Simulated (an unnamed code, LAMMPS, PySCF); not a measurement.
## Lattice constant a of zinc-blende GaAs: levels of theory against measurement

Reference value: 5.64 Å (measured, static lattice: zero-point anharmonic expansion removed; as tabulated in Mejia-Rodriguez and Trickey (2018), arXiv:1807.09216).

```csv
level (code),value (Å),error (%)
BOP GaAs.bop.table (LAMMPS),5.664,+0.43
PBE (unnamed code),5.745,+1.86
PBE-D3(BJ) (unnamed code),5.676,+0.64
r²SCAN-D4 (unnamed code),5.643,+0.05
Hartree–Fock (unnamed code),5.755,+2.04
MP2 (PySCF),5.698 ± 0.02,+1.03
CCSD(T) (PySCF),5.731 ± 0.02,+1.61
```

Of the ranked levels r²SCAN-D4 (+0.05 %) comes nearest. Among them Hartree–Fock (+2.04 %) misses by most. Of the ranked levels only r²SCAN-D4 lands within 0.3 %.

A ± on a computed value is a rough bar: the spread of its extrapolation, a floor set from checks against published values, or a statistical error. The MP2 and CCSD(T) runs leave the Ga 3d shell out of the correlation and use pseudopotentials; the bars don't cover the errors from either, so these misses aren't those of the methods alone. Cutoffs and k meshes differ between the levels. The unnamed code's density-functional and Hartree–Fock values are scalar-relativistic unless marked +SOC, with PAW data made under PBE.

Empirical potentials (BOP GaAs.bop.table) are fitted to chosen data: where that held the value shown, agreement is built in, and what lay outside the fit can be far off.

Differences are worked out from the printed values.

The unnamed code is a program for electronic structure.
